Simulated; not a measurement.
Rock-salt BaSe, treated with B3LYP (VWN-RPA form) (plane waves, PAW).

Run with plane-wave cutoff 460 eV, 8×8×8 k mesh, Fermi–Dirac smearing 0.01 eV, scalar-relativistic PAW data made under PBE.

Energies at three volumes about the minimum:

```tsv
V (Å³/atom)	E − E_lowest (meV/atom)
37.188	2.35
37.786	0.00
39.095	2.13
```

### Question
Fit a parabola by hand: where is the minimum, what lattice constant follows, and what is the bulk modulus?

### Answer
Slopes: (0.00 − 2.35)/(37.786 − 37.188) = -3.930 and (2.13 − 0.00)/(39.095 − 37.786) = 1.627 meV/Å³. Curvature E″ = 2 × (1.627 − (-3.930))/(39.095 − 37.188) = 5.828 meV/Å⁶. From the middle of the first interval, the slope vanishes at V0 = 37.4870 − (-3.930)/5.828 = 38.161 Å³/atom. B = V0 E″ = 38.161 × 5.828 meV/Å³ × 0.1602 GPa per meV/Å³ = 35.6 GPa. With 8 atoms in the cube, a = (8 × 38.161)^(1/3) = 6.733 Å. The full Birch–Murnaghan fit to all volumes gives V0 = 38.140 Å³/atom and B0 = 34.9 GPa.

Measured, for comparison: lattice constant a 6.595 Å (room temperature, no zero-point or thermal correction; as tabulated in Lucero et al. (2012), arXiv:1111.4515).
